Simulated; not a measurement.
## Data sheet: Al (DFT)

Al:
```cif
data_Al
_chemical_formula_sum 'Al1'
_space_group_name_H-M_alt 'P 1'
_space_group_IT_number 1
_cell_length_a 2.81065
_cell_length_b 2.81065
_cell_length_c 2.81065
_cell_angle_alpha 60.000
_cell_angle_beta 60.000
_cell_angle_gamma 60.000
loop_
_space_group_symop_operation_xyz
  'x, y, z'
loop_
_atom_site_label
_atom_site_type_symbol
_atom_site_fract_x
_atom_site_fract_y
_atom_site_fract_z
_atom_site_occupancy
Al1 Al 0.00000 0.00000 0.00000 1
```

Space group Fm-3m (No. 225), fcc (Cu type); conventional cell a = b = c = 3.975 Å, α = β = γ = 90.00°.

Method: plane-wave PAW r²SCAN+D4. Structure relaxed to zero pressure with the same functional. Other levels are named where they apply.

**Cell and energy**

```yaml
volume_per_atom: 15.70 Å³
density: 2.85 g/cm³
```

**Electronic structure**

```yaml
electronic_character: metallic (no gap)
Density of states at the Fermi level: 0.34 states/eV per atom (mean over ±0.08 eV)
```

Measured values beside these (the calculation is for a static lattice, so differences also hold thermal and zero-point effects unless the basis says static lattice):

```tsv
quantity	measured	r²SCAN+D4	basis and source
a (Å)	4.018	3.975	static lattice; 0 K; static lattice: zero-point anharmonic expansion removed; as given in Daniel Mejia-Rodriguez, S. B. Trickey, Physical review. B. (2018), arXiv:1807.09216
```

The cell was relaxed with r²SCAN+D4 under the symmetry of its start. The pairwise dispersion correction was not fitted to metals.

Potentials: the earlier of the program's two PAW sets. The files were generated under PBE; for other functionals the program regenerates the frozen cores, and for LDA and PBEsol the local potential too.
